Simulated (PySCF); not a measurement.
**Ethylamine (C2H7N): geometry, NMR shifts, spin-spin couplings, electronic excitations and core binding energies**

Wanted: the NMR shifts, spin-spin couplings, electronic excitations and core binding energies of Ethylamine (C2H7N) (`CCN`), by calculation.

The runs use PySCF 2.14.0, with density-fitted response routines of our own; the level of theory stands in each step. All values are computed, except where a source is named. Atoms are numbered from 0 throughout.

## (1) Starting geometry

10 atoms, charge 0, multiplicity 1; geometry from: MMFF94s.

Bonds of the start (Å): C0–C1 1.52, C1–N2 1.46, C0–H3 1.09, C0–H4 1.10, C0–H5 1.10, C1–H6 1.09, C1–H7 1.09, N2–H8 1.02, N2–H9 1.02.

## (2) Relaxing the molecule at PBE0-D3(BJ)/def2-SVP

Job settings and geometry (Å):

```
{"job": {"xc": "PBE0", "basis": "def2-SVP", "d3": "d3bj", "grid": 1, "kind": "geom"}, "charge": 0, "multiplicity": 1}
C      1.045164     0.475130    -0.021792
C     -0.088222    -0.523866    -0.175389
N     -1.376328     0.145316    -0.050987
H      2.010507    -0.030871    -0.124354
H      0.991077     1.256557    -0.787352
H      1.019951     0.956473     0.961725
H     -0.002776    -1.303463     0.588768
H     -0.024342    -1.006972    -1.155637
H     -2.123183    -0.546081    -0.103836
H     -1.451848     0.577779     0.868855
```

**Question.** This job is followed by: GIAO PBE0/pcSseg-1 NMR shielding, non-relativistic, gas phase; B3LYP/pcJ-1 indirect spin-spin coupling, non-relativistic, gas phase; TDDFT B3LYP/def2-SVPD, vertical, gas phase, core orbitals frozen in the response; GIAO WP04/pcSseg-2 NMR shielding, non-relativistic, gas phase; delta-SCF UKS SCAN, pcX-2 on the ionised atom, pcseg-1 elsewhere, spin-free X2C. What will the session give for the following? point group; rotational constants (main isotopes); 13C shifts against TMS (PBE0/pcSseg-1); 1H shifts against TMS (PBE0/pcSseg-1, means over atoms taken as alike); 15N shifts against NH3 (PBE0/pcSseg-1); largest coupling of the table (B3LYP/pcJ-1); lowest singlet (B3LYP/def2-SVPD); brightest single state of those computed; lowest triplet; vertical ionisation energy (ΔSCF); C1s binding energies, SCAN/pcX-2; N1s binding energies, SCAN/pcX-2; range of the shift of C1.

The runs gave:

| quantity | value |
| --- | --- |
| point group | C1 |
| rotational constants (main isotopes) | 32.86, 8.99, 7.89 GHz |
| 13C shifts against TMS (PBE0/pcSseg-1) | 40.4, 19.5 ppm |
| 1H shifts against TMS (PBE0/pcSseg-1, means over atoms taken as alike) | 2.72, 1.09, 0.13 ppm |
| 15N shifts against NH3 (PBE0/pcSseg-1) | 40.2 ppm |
| measured, and computed on the same scale | C1 δ 36.9, 40.4; C0 δ 19.0, 19.5; H6 δ 2.66, 2.72; H3 δ 1.11, 1.09 ppm |
| largest coupling of the table (B3LYP/pcJ-1) | 1J(C,H) C1–H6, 135.3 Hz |
| lowest singlet (B3LYP/def2-SVPD) | 6.03 eV (206 nm), f = 0.011 |
| brightest single state of those computed | state 4, 7.82 eV, f = 0.076 |
| lowest triplet | 5.78 eV |
| vertical ionisation energy (ΔSCF) | 9.49 eV |
| C1s binding energies, SCAN/pcX-2 | C1 291.43, C0 290.58 eV |
| N1s binding energies, SCAN/pcX-2 | N2 404.96 eV |
| range of the shift of C1 | 40.4 to 44.3 ppm |

What this shows: H6, H7 (mean) (hydrogen on an sp3 CH2 bonded to N) lies farthest downfield among hydrogen, at 2.72 ppm; its carbon carries N, an electronegative neighbour. At PBE0/pcSseg-1: The largest span, 68 ppm, is at N2, where the paramagnetic term is -88 ppm. Against the measured 1H shifts the unscaled results are off by 0.04 ppm on average (signed mean +0.02, 2 signals). Vibration, temperature and solvent are missing from the calculation, and it holds one conformer, so part of the miss against the measured shifts is not the functional's. Of the pairs tabulated at B3LYP/pcJ-1, C1–H6 (mean over like pairs) couples most strongly (135.3 Hz; Fermi contact 133.8 Hz). At B3LYP/def2-SVPD, the highest states lie near or above the ionisation energy, where they hang on the basis. The polarisability is 5 % below the measured 5.87 Å³. C1 (sp3 CH2 bonded to N) binds its C1s electron 0.85 eV more tightly than C0 (methyl carbon).

**Sources of the measured values.**

From Pretsch, Buehlmann, Badertscher, Structure Determination of Organic Compounds, 4th ed. (2009), for a solution: 13C shift of C1 against TMS 36.9 ppm; 13C shift of C0 against TMS 19 ppm; 1H shift of H6, H7 against TMS 2.66 ppm; 1H shift of H3, H4, H5 against TMS 1.11 ppm.

NIST CCCBDB Release 22 (SRD 101), experimental dipoles reports, for the gas: dipole moment 1.22 D.

From NIST CCCBDB Release 22 (SRD 101), experimental polarizabilities, for the gas: polarisability 5.87 Å³.

Time and hardware: 6 timed runs behind this (inputs of 10 atoms) took 4.5 to 11 s of wall time each (median 8.2 s), on one thread (processor not recorded). Of these: PBE0/pcSseg-1 NMR shielding, 4.5 s; PBE0-D3(BJ)/def2-SVP geometry optimisation, 5.9 s; B3LYP/pcJ-1 indirect spin-spin coupling, 7.3 s; WP04/pcSseg-2 NMR shielding, 9 s; TDDFT B3LYP/def2-SVPD, 11 s. This isn't a like-for-like benchmark.
